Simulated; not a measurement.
# The cluster CsF2−: single points with varied inputs

Aim: run the cluster CsF2− under a spread of inputs, and see what each costs and gives.

Computed with an electronic-structure code, Gaussian basis. Level: the settings change from run to run.

### Step 1. The geometry

The structure was relaxed beforehand with PBE0-D4 in a triple-zeta def2 set. Cs takes a core potential in def2 sets; no spin-orbit term is included.

3 atoms, charge -1, spin multiplicity 1.

Atoms are counted from 1 here; the program's logs count them from 0.

Bond lengths: Cs1–F2 2.624 Å, Cs1–F3 2.624 Å. Angles: F2–Cs1–F3 144.7°.

### Step 2. r2SCANh/def2-SVPD

This run has D4 dispersion.

in.yaml

```yaml
crystal:
  periodic: [false, false, false]
  atoms:
    - {symbol: Cs, position_ang: [0.264905, 0.452439, -0.079273]}
    - {symbol: F, position_ang: [-1.465730, 0.191000, -2.034223]}
    - {symbol: F, position_ang: [1.200835, -0.643440, 2.113497]}
basis:
  gaussian: {orbitals: def2-SVPD}
total_charge: -1
hamiltonian: {xc: {name: r2SCANh}, dispersion: d4}
output: {forces: true}
```

On the command line:

```bash
$ dft run in.yaml --threads 4 --pin off --events-out ev --progress --plain --max-ram 3916MiB
```

What it wrote:

```text
Functional definition: r2SCANh
  name "r2SCANh"
  cite "Bursch, Neugebauer, Ehlert & Grimme, J. Chem. Phys. 156, 134105 (2022) doi:10.1063/5.0086040"
  cite "Furness, Kaplan, Ning, Perdew & Sun, J. Phys. Chem. Lett. 11, 8208 (2020) doi:10.1021/acs.jpclett.0c02405"
  cite "Furness, Kaplan, Ning, Perdew & Sun, J. Phys. Chem. Lett. 11, 9248 (2020) doi:10.1021/acs.jpclett.0c03077"
  parent r2scan
  parameter a = 0.1
  parameter k0 = 0.174
  parameter k1 = 0.065
  parameter a1 = 4.9479
  exchange = (1 - a)*r2scan_x(k0 = k0, k1 = k1, a1 = a1) + a*exact_x
  correlation = r2scan_c
653 factors; their error is unknown
mean field evaluation 1: about -5978.8514 eV, gradient 9.0e0 eV
mean field evaluation 2: about -5978.8513 eV, gradient 9.3e0 eV
mean field evaluation 4: about -5978.9851 eV, gradient 1.9e-1 eV
mean field evaluation 8: about -5978.9963 eV, gradient 1.7e-3 eV
mean field -5978.99627372 eV, -219.7240603500 hartree, gradient 1.4e-5 eV, S^2 0.000000; 0 other end points of the search recorded, 0 dependent functions left out
the calculation of the forces begins
reference -5978.99629375 eV, -219.7240610860 hartree; 14, 14 occupied and 59, 59 virtual orbitals, 653 factors
Total energy: -5979.00189166 eV, -219.7242668055 hartree
Atom 0 at     0.264905     0.452439    -0.079273 Å, force     0.036946     0.063187    -0.011134 eV/Å
Atom 1 at    -1.465730     0.191000    -2.034223 Å, force    -0.110337    -0.002835    -0.137334 eV/Å
Atom 2 at     1.200835    -0.643440     2.113497 Å, force     0.073390    -0.060353     0.148468 eV/Å
Dipole moment:     0.555047     0.947981    -0.166090 e Å
```

Run time: 3.8 s. Hardware: 4 threads of Intel Xeon at 2.50GHz, shared host.

Largest force 0.176 eV/Å.

### Step 3. SVWN5/def2-mTZVP

in.yaml, as its differences from that of step 2:

```diff
@@ -7,5 +7,5 @@
 basis:
-  gaussian: {orbitals: def2-SVPD}
+  gaussian: {orbitals: def2-mTZVP}
 total_charge: -1
-hamiltonian: {xc: {name: r2SCANh}, dispersion: d4}
+hamiltonian: {xc: {name: SVWN5}}
 output: {forces: true}
```

The command is unchanged.

What it wrote:

```text
Functional definition: SVWN5
  name "SVWN5"
  cite "Dirac, Proc. Camb. Phil. Soc. 26, 376 (1930) doi:10.1017/S0305004100016108"
  cite "Slater, Phys. Rev. 81, 385 (1951) doi:10.1103/PhysRev.81.385"
  cite "Vosko, Wilk & Nusair, Can. J. Phys. 58, 1200 (1980) doi:10.1139/p80-159"
  exchange = slater_x
  correlation = vwn5_c
604 factors; their error is unknown
mean field evaluation 1: about -5949.9675 eV, gradient 3.6e1 eV
mean field evaluation 2: about -5943.9727 eV, gradient 7.5e1 eV
mean field evaluation 4: about -5951.5260 eV, gradient 2.6e-1 eV
mean field evaluation 8: about -5951.5224 eV, gradient 1.1e-2 eV
mean field -5951.52235799 eV, -218.7144125692 hartree, gradient 1.4e-5 eV, S^2 0.000000; 0 other end points of the search recorded, 0 dependent functions left out
the calculation of the forces begins
reference -5951.52240657 eV, -218.7144143547 hartree; 14, 14 occupied and 53, 53 virtual orbitals, 604 factors
Total energy: -5951.52240657 eV, -218.7144143547 hartree
Atom 0 at     0.264905     0.452439    -0.079273 Å, force    -0.081880    -0.139786     0.024447 eV/Å
Atom 1 at    -1.465730     0.191000    -2.034223 Å, force     0.225674     0.012094     0.275114 eV/Å
Atom 2 at     1.200835    -0.643440     2.113497 Å, force    -0.143795     0.127692    -0.299562 eV/Å
Dipole moment:     0.510435     0.871786    -0.152740 e Å
```

Run time: 1.5 s. Hardware: 4 threads of Intel Xeon at 2.50GHz, shared host.

Largest force 0.356 eV/Å.

### Step 4. wPBEh/def2-mTZVPP

Set apart from the defaults: multiplicity 3, restricted open-shell orbitals, finite nuclei.

in.yaml, as its differences from that of step 3:

```diff
@@ -7,5 +7,7 @@
 basis:
-  gaussian: {orbitals: def2-mTZVP}
+  gaussian: {orbitals: def2-mTZVPP, nuclear_model: gaussian}
 total_charge: -1
-hamiltonian: {xc: {name: SVWN5}}
+magnetization: {spin_polarized: false, initial_magnetization: 2}
+hamiltonian: {xc: {name: wPBEh}}
+scf: {omitted_lower_state_checks: [starts]}
 output: {forces: true}
```

Same command.

What it wrote:

```text
Functional definition: wPBEh
  name "wPBEh"
  cite "Heyd, Scuseria & Ernzerhof, J. Chem. Phys. 118, 8207 (2003) doi:10.1063/1.1564060"
  cite "Krukau, Vydrov, Izmaylov & Scuseria, J. Chem. Phys. 125, 224106 (2006) doi:10.1063/1.2404663"
  cite "Heyd & Scuseria, J. Chem. Phys. 120, 7274 (2004) doi:10.1063/1.1668634"
  cite "Ernzerhof & Perdew, J. Chem. Phys. 109, 3313 (1998) doi:10.1063/1.476928"
  cite "Perdew, Burke & Ernzerhof, Phys. Rev. Lett. 77, 3865 (1996) doi:10.1103/PhysRevLett.77.3865"
  parent pbe
  parameter a = 0.25
  parameter omega = 0.11/bohr
  exchange = wpbe_x - a*pbe_x_sr(omega) + a*exact_x_sr(omega)
  correlation = pbe_c
these checks for a lower state are left out or cut short: starts
644 factors; their error is unknown
80 factors; integrals over basis functions are off by at most 1.8e-5 eV
mean field evaluation 1: about -5976.2459 eV, gradient 4.2e1 eV
mean field evaluation 2: about -5968.1055 eV, gradient 7.9e1 eV
mean field evaluation 4: about -5978.9207 eV, gradient 7.2e0 eV
mean field evaluation 8: about -5979.0494 eV, gradient 9.8e-1 eV
mean field evaluation 16: about -5979.0799 eV, gradient 9.3e-4 eV
mean field -5979.07989243 eV, -219.7271332807 hartree, gradient 9.3e-6 eV, S^2 2.000000; 0 other end points of the search recorded, 0 dependent functions left out
the calculation of the forces begins
reference -5979.07994453 eV, -219.7271351956 hartree; 15, 13 occupied and 62, 64 virtual orbitals, 644 factors
Total energy: -5979.07994453 eV, -219.7271351956 hartree
Atom 0 at     0.264905     0.452439    -0.079273 Å, force    -0.144275    -0.246373     0.043137 eV/Å
Atom 1 at    -1.465730     0.191000    -2.034223 Å, force     0.229604     0.073917     0.223357 eV/Å
Atom 2 at     1.200835    -0.643440     2.113497 Å, force    -0.085329     0.172456    -0.266494 eV/Å
Dipole moment:    -0.484754    -0.827950     0.145078 e Å
Checks for a lower state left out: starts
```

It took 8.6 s on 4 threads of Intel Xeon at 2.50GHz, shared host.

Largest force 0.329 eV/Å.

### Step 5. RPA/def2-mTZVPP

This run has density fitting with def2-universal-jkfit, the search for lower states set to off.

in.yaml

```yaml
crystal:
  periodic: [false, false, false]
  atoms:
    - {symbol: Cs, position_ang: [0.264905, 0.452439, -0.079273]}
    - {symbol: F, position_ang: [-1.465730, 0.191000, -2.034223]}
    - {symbol: F, position_ang: [1.200835, -0.643440, 2.113497]}
basis:
  gaussian: {orbitals: def2-mTZVPP, fitting: {mean_field: def2-universal-jkfit}}
total_charge: -1
hamiltonian: {xc: {name: PBE0}}
correlation: {method: rpa}
scf: {lower_state_search: off}
```

The command is unchanged.

What it wrote:

```text
Functional definition: PBE0
  name "PBE0"
  cite "Adamo & Barone, J. Chem. Phys. 110, 6158 (1999) doi:10.1063/1.478522"
  cite "Perdew, Burke & Ernzerhof, Phys. Rev. Lett. 77, 3865 (1996) doi:10.1103/PhysRevLett.77.3865"
  parent pbe
  parameter a = 0.25
  parameter kappa = 0.804
  parameter beta = 0.06672455060314922
  exchange = (1 - a)*pbe_x(kappa = kappa, mu = beta*pi^2/3) + a*exact_x
  correlation = pbe_c(beta = beta)
these checks for a lower state are left out or cut short: stability, starts, cluster_reference, orbital_swaps, neighbouring_geometries, increment
284 factors; integrals over basis functions are off by at most 1.6e0 eV
mean field evaluation 1: about -5982.2311 eV, gradient 1.2e1 eV
mean field evaluation 2: about -5982.2313 eV, gradient 1.2e1 eV
mean field evaluation 4: about -5982.3526 eV, gradient 4.8e0 eV
mean field evaluation 8: about -5982.3862 eV, gradient 5.7e-3 eV
mean field evaluation 16: about -5982.3862 eV, gradient 5.0e-7 eV
mean field -5982.38619267 eV, -219.8486375735 hartree, gradient 5.0e-7 eV, S^2 0.000000; 0 other end points of the search recorded, 0 dependent functions left out
2 core orbitals not correlated: weight in the atoms' cores, before any rotation towards them, 1.000 or more for the frozen orbitals, at most 0.000 for the correlated occupied ones
reference -5955.92306119 eV, -218.8761354291 hartree; 12, 12 occupied and 63, 63 virtual orbitals, 284 factors
Total energy: -5976.85325102 eV, -219.6453057184 hartree
Checks for a lower state left out: stability, starts, cluster_reference, orbital_swaps, neighbouring_geometries, increment
```

Wall time 1.8 s (4 threads of Intel Xeon at 2.50GHz, shared host).

### Step 6. The runs in one table

| level | charge | multiplicity | geometry | functions | energy (eV) | time |
| --- | --- | --- | --- | --- | --- | --- |
| r2SCANh/def2-SVPD | -1 | 1 | relaxed | 73 | -5979.002 | 3.8 s |
| SVWN5/def2-mTZVP | -1 | 1 | relaxed | 67 | -5951.522 | 1.5 s |
| wPBEh/def2-mTZVPP | -1 | 3 | relaxed | 77 | -5979.080 | 8.6 s |
| RPA/def2-mTZVPP | -1 | 1 | relaxed | 77 | -5976.853 | 1.8 s |

### Step 7. Results

| quantity | value |
| --- | --- |
| runs | 4 |
| quickest | SVWN5/def2-mTZVP, 1.5 s |
| slowest | wPBEh/def2-mTZVPP, 8.6 s |
| spread of total energies, same state and geometry | 27.5 eV |

**Reading.** Run time spans a factor of 6, from SVWN5/def2-mTZVP to wPBEh/def2-mTZVPP. The jobs differ in tasks and options as well as level. The totals spread over 27 eV; they can't be compared across methods or bases. At the PBE0-D4/def2-TZVPD geometry and in the same state, runs without warnings or point charges leave forces up to 0.36 eV/Å (SVWN5/def2-mTZVP).
